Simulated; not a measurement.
# CH2N (doublet): one geometry, many settings at distance N1–C2 = 1.485 Å, part 2 of 2

Gaussian basis; the settings change from run to run. The steps go on from the part before.

### 7 MRCISD+Q(1,3)/6-31G

Contents of in.yaml:

```yaml
crystal:
  periodic: [false, false, false]
  atoms:
    - {symbol: N, position_ang: [0.000000, 0.000000, 0.784226]}
    - {symbol: C, position_ang: [0.000000, 0.000000, -0.700774]}
    - {symbol: H, position_ang: [0.000000, -0.937350, -1.273703]}
    - {symbol: H, position_ang: [0.000000, 0.937349, -1.273703]}
basis:
  gaussian: {orbitals: 6-31G, fitting: {mean_field: def2-universal-jkfit}}
magnetization: {spin_polarized: false, initial_magnetization: 1}
hamiltonian: {pseudopotentials: {relativity: scalar}}
correlation: {method: fic_mrcisd_q, electrons: all, active_space: {window: {electrons: 1, orbitals: 3}}}
accuracy: high
```

Run with:

```sh
dft run in.yaml --threads 1 --pin off --events-out ev --progress --plain --max-ram 2393MiB
```

The program printed (excerpt; [...] marks lines left out):

```text
Functional definition: HF
  name "HF"
  cite "Fock, Z. Phys. 61, 126 (1930) doi:10.1007/BF01340294"
  parent pbe
[...]
188 factors; integrals over basis functions are off by at most 4.6e-2 eV
[...]
mean field -2540.68036173 eV, -93.3682811587 hartree, gradient 1.8e-8 eV, S^2 0.750000; 7 other end points of the search recorded, 0 dependent functions left out
reference -2540.68036173 eV, -93.3682811587 hartree; 8, 7 occupied and 14, 15 virtual orbitals, 188 factors
state -2540.68036173 eV, -93.3682811587 hartree
contracted CI cycle   1: correlation 0.00000000 eV, 0.0000000000 hartree, residual 1.97e1 eV
contracted CI cycle   2: correlation -5.14577824 eV, -0.1891038622 hartree, residual 4.17e0 eV
contracted CI cycle   3: correlation -5.52386764 eV, -0.2029983917 hartree, residual 1.69e0 eV
contracted CI cycle   4: correlation -5.59494748 eV, -0.2056105274 hartree, residual 8.14e-1 eV
[...]
contracted CI cycle  11: correlation -5.61353166 eV, -0.2062934836 hartree, residual 6.77e-4 eV
contracted CI cycle  12: correlation -5.61353167 eV, -0.2062934839 hartree, residual 2.35e-4 eV
contracted CI cycle  13: correlation -5.61353167 eV, -0.2062934839 hartree, residual 6.68e-5 eV
contracted CI cycle  14: correlation -5.61353167 eV, -0.2062934839 hartree, residual 1.88e-5 eV
contracted CI cycle  15: correlation -5.61353167 eV, -0.2062934839 hartree, residual 6.79e-6 eV
contracted CI cycle  16: correlation -5.61353167 eV, -0.2062934839 hartree, residual 2.37e-6 eV
contracted CI cycle  17: correlation -5.61353167 eV, -0.2062934839 hartree, residual 7.40e-7 eV
contracted CI cycle  18: correlation -5.61353167 eV, -0.2062934839 hartree, residual 2.44e-7 eV
state -2540.68036173 eV, -93.3682811587 hartree; corrected -2547.00332741 eV, -93.6006458613 hartree
WARN: 2 active orbitals are nearly empty or full. The corrections depend on them more than the energy does, and are more stable in an active space without them
Total energy: -2547.00332741 eV, -93.6006458613 hartree
Relativity: scalar
```

Run time: 0.69 s. Hardware: 1 thread of Intel Xeon 6975P-C, shared host.

From the report: 1 determinant; active occupations 1.00, 0.00, 0.00. The report marks this result as in doubt.

### 8 NEVPT2(11,6)/def2-SVP

Contents of in.yaml:

```yaml
crystal:
  periodic: [false, false, false]
  atoms:
    - {symbol: N, position_ang: [0.000000, 0.000000, 0.784226]}
    - {symbol: C, position_ang: [0.000000, 0.000000, -0.700774]}
    - {symbol: H, position_ang: [0.000000, -0.937350, -1.273703]}
    - {symbol: H, position_ang: [0.000000, 0.937349, -1.273703]}
basis:
  gaussian: {orbitals: def2-SVP}
magnetization: {spin_polarized: false, initial_magnetization: 1}
correlation: {method: sc_nevpt2, electrons: valence, active_space: {window: {electrons: 11, orbitals: 6}}}
```

Launched as before.

The program printed:

```text
Functional definition: HF
  name "HF"
  cite "Fock, Z. Phys. 61, 126 (1930) doi:10.1007/BF01340294"
  parent pbe
  exchange = exact_x
  correlation = 0
396 factors; integrals over basis functions are off by at most 1.4e-3 eV
mean field evaluation 1: about -2537.0307 eV, gradient 1.5e1 eV
mean field evaluation 2: about -2537.0330 eV, gradient 1.5e1 eV
mean field evaluation 4: about -2538.3295 eV, gradient 3.7e0 eV
mean field evaluation 8: about -2538.3747 eV, gradient 6.3e-4 eV
mean field evaluation 16: about -2535.6611 eV, gradient 3.6e-1 eV
mean field evaluation 32: about -2535.6591 eV, gradient 5.6e-1 eV
mean field evaluation 64: about -2535.5274 eV, gradient 2.4e0 eV
mean field -2538.37472456 eV, -93.2835505554 hartree, gradient 1.6e-6 eV, S^2 0.750000; 7 other end points of the search recorded, 0 dependent functions left out
reference -2538.37472456 eV, -93.2835505554 hartree; 8, 7 occupied and 30, 31 virtual orbitals, 396 factors
state -2538.37472456 eV, -93.2835505554 hartree
state -2538.37472456 eV, -93.2835505554 hartree; corrected -2544.90279472 eV, -93.5234527088 hartree
Total energy: -2544.90279472 eV, -93.5234527088 hartree
```

It took 0.57 s on 1 thread of Intel Xeon 6975P-C, shared host.

From the report: 2 determinants; active occupations 2.00, 2.00, 2.00, 2.00, 2.00, 1.00.

### 9 MRCISD+Q(relaxed)(3,2)/6-31G

in.yaml, as its differences from that of step 8:

```diff
@@ -8,4 +8,5 @@
 basis:
-  gaussian: {orbitals: def2-SVP}
+  gaussian: {orbitals: 6-31G}
 magnetization: {spin_polarized: false, initial_magnetization: 1}
-correlation: {method: sc_nevpt2, electrons: valence, active_space: {window: {electrons: 11, orbitals: 6}}}
+correlation: {method: fic_mrcisd_q_relaxed, electrons: outside_noble_gas, active_space: {window: {electrons: 3, orbitals: 2}}}
+accuracy: high
```

The command is unchanged.

The program printed (excerpt; [...] marks lines left out):

```text
Functional definition: HF
  name "HF"
  cite "Fock, Z. Phys. 61, 126 (1930) doi:10.1007/BF01340294"
  parent pbe
[...]
542 factors; integrals over basis functions are off by at most 3.3e-9 eV
[...]
mean field -2539.54670618 eV, -93.3266200855 hartree, gradient 2.5e-8 eV, S^2 0.750000; 7 other end points of the search recorded, 0 dependent functions left out
reference -2539.54670618 eV, -93.3266200855 hartree; 8, 7 occupied and 14, 15 virtual orbitals, 542 factors
state -2539.54670618 eV, -93.3266200855 hartree
contracted CI cycle   1: correlation 0.00000000 eV, 0.0000000000 hartree, residual 1.88e1 eV
contracted CI cycle   2: correlation -5.10718153 eV, -0.1876854594 hartree, residual 4.06e0 eV
contracted CI cycle   3: correlation -5.45965410 eV, -0.2006385876 hartree, residual 1.77e0 eV
contracted CI cycle   4: correlation -5.53605301 eV, -0.2034461956 hartree, residual 9.40e-1 eV
[...]
contracted CI cycle   9: correlation -5.56183576 eV, -0.2043936943 hartree, residual 4.10e-3 eV
contracted CI cycle  10: correlation -5.56183610 eV, -0.2043937068 hartree, residual 1.19e-3 eV
contracted CI cycle  11: correlation -5.56183613 eV, -0.2043937080 hartree, residual 4.10e-4 eV
contracted CI cycle  12: correlation -5.56183614 eV, -0.2043937081 hartree, residual 1.61e-4 eV
contracted CI cycle  13: correlation -5.56183614 eV, -0.2043937081 hartree, residual 5.51e-5 eV
contracted CI cycle  14: correlation -5.56183614 eV, -0.2043937081 hartree, residual 1.56e-5 eV
contracted CI cycle  15: correlation -5.56183614 eV, -0.2043937081 hartree, residual 4.34e-6 eV
contracted CI cycle  16: correlation -5.56183614 eV, -0.2043937081 hartree, residual 1.28e-6 eV
contracted CI cycle  17: correlation -5.56183614 eV, -0.2043937081 hartree, residual 3.91e-7 eV
state -2539.54670618 eV, -93.3266200855 hartree; corrected -2545.81399007 eV, -93.5569385204 hartree
WARN: 1 active orbitals are nearly empty or full. The corrections depend on them more than the energy does, and are more stable in an active space without them
Total energy: -2545.81399007 eV, -93.5569385204 hartree
```

Run time: 0.6 s. Hardware: 1 thread of Intel Xeon 6975P-C, shared host.

From the report: 1 determinant; active occupations 2.00, 1.00. The report marks this result as in doubt.

### 10 BCCD(T) on UHF/6-31G

Contents of in.yaml:

```yaml
crystal:
  periodic: [false, false, false]
  atoms:
    - {symbol: N, position_ang: [0.000000, 0.000000, 0.784226]}
    - {symbol: C, position_ang: [0.000000, 0.000000, -0.700774]}
    - {symbol: H, position_ang: [0.000000, -0.937350, -1.273703]}
    - {symbol: H, position_ang: [0.000000, 0.937349, -1.273703]}
basis:
  gaussian: {orbitals: 6-31G}
magnetization: {spin_polarized: true, initial_magnetization: 1}
correlation: {method: bccd_t, electrons: outside_noble_gas, diis_vectors: 4}
scf: {lower_state_search: full}
```

Launched as before.

The program printed (excerpt; [...] marks lines left out):

```text
Functional definition: HF
  name "HF"
  cite "Fock, Z. Phys. 61, 126 (1930) doi:10.1007/BF01340294"
  parent pbe
[...]
323 factors; integrals over basis functions are off by at most 2.8e-4 eV
[...]
mean field -2540.69985163 eV, -93.3689973993 hartree, gradient 1.2e-6 eV, S^2 1.462622; 10 other end points of the search recorded, 0 dependent functions left out
determinant -2540.69985163 eV, -93.3689973993 hartree, with singles and doubles -2545.61667485 eV, -93.5496873199 hartree
determinant -2539.76827170 eV, -93.3347624683 hartree, with singles and doubles -2545.57158232 eV, -93.5480301998 hartree
determinant -2538.01428186 eV, -93.2703045305 hartree, with singles and doubles -2542.01145415 eV, -93.4171979028 hartree
determinant -2537.46119992 eV, -93.2499791440 hartree, with singles and doubles -2542.44699318 eV, -93.4332036670 hartree
determinant -2540.69985163 eV, -93.3689973993 hartree, with singles and doubles -2545.66533696 eV, -93.5514756194 hartree
determinant -2539.76827170 eV, -93.3347624683 hartree, with singles and doubles -2545.61974038 eV, -93.5497999758 hartree
2 core orbitals not correlated: weight in the atoms' cores, before any rotation towards them, 1.000 or more for the frozen orbitals, at most 0.000 for the correlated occupied ones
reference -2540.69985163 eV, -93.3689973993 hartree; 6, 5 occupied and 14, 15 virtual orbitals, 323 factors
second order -3.71237125 eV of doubles, -0.00000000 eV of singles
cycle   1  -5.00416547 eV  change   -3.9e-2 eV  update   7.2e-2
[...]
cycle  19  -4.92434729 eV  change    1.1e-5 eV  update   4.6e-6
perturbative correction -0.24017355 eV, -0.0088262152 hartree
Total energy: -2545.86437247 eV, -93.5587900395 hartree
```

Wall time 1.2 s (1 thread of Intel Xeon 6975P-C, shared host).

From the report: ⟨S²⟩ of the determinant 1.463 (pure doublet: 0.75); correlation -5.1645 eV; largest double amplitude 0.22. The determinant is far from a pure spin state, so its energy mixes those of several spin states (harmless only where they are near-degenerate, as at dissociation).

### 11 All runs side by side

Where basis and cores are those of an earlier RCCSDT(Q)/cc-pVDZ run (-2549.7171 eV), and the state is the same kind, the miss against it is given. † marks a result that the program doubts.

| level | correlated | functions | energy (eV) | from RCCSDT(Q) (meV) | time |
| --- | --- | --- | --- | --- | --- |
| BCCD/cc-pVDZ (on B3LYP orbitals) | outside noble gas | 38 | -2549.2311 | 486.1 | 1.3 s |
| CCSD on ROHF/6-31G (beside a point charge) | outside noble gas | 22 | -2545.6768 |  | 0.69 s |
| CASSCF(11,7)/STO-3G |  | 12 | -2510.7063 |  | 0.09 s |
| CASSCF(7,5)/cc-pVDZ (excited root 1 of an average) |  | 38 | -2539.0829 |  | 1.8 s |
| BCCD on UHF/STO-3G | all | 12 | -2513.1674 |  | 0.76 s |
| MRCISD+Q(1,3)/6-31G (relativity set) † | all | 22 | -2547.0033 |  | 0.69 s |
| NEVPT2(11,6)/def2-SVP | valence | 38 | -2544.9028 |  | 0.57 s |
| MRCISD+Q(relaxed)(3,2)/6-31G † | outside noble gas | 22 | -2545.8140 |  | 0.6 s |
| BCCD(T) on UHF/6-31G | outside noble gas | 22 | -2545.8644 |  | 1.2 s |

### 12 What came out

What follows sums up all 2 parts.

| quantity | value |
| --- | --- |
| runs | 9 |
| quickest | CASSCF(11,7)/STO-3G, 0.09 s |
| slowest | CASSCF(7,5)/cc-pVDZ (excited root 1 of an average), 1.8 s |

Total energies in different bases, with other cores or another treatment of relativity can't be set against each other. CASSCF(7,5)/cc-pVDZ (excited root 1 of an average) took 20 times as long as CASSCF(11,7)/STO-3G; the jobs differ in more than the method. Cores frozen from Kohn-Sham orbitals shift the total energy.
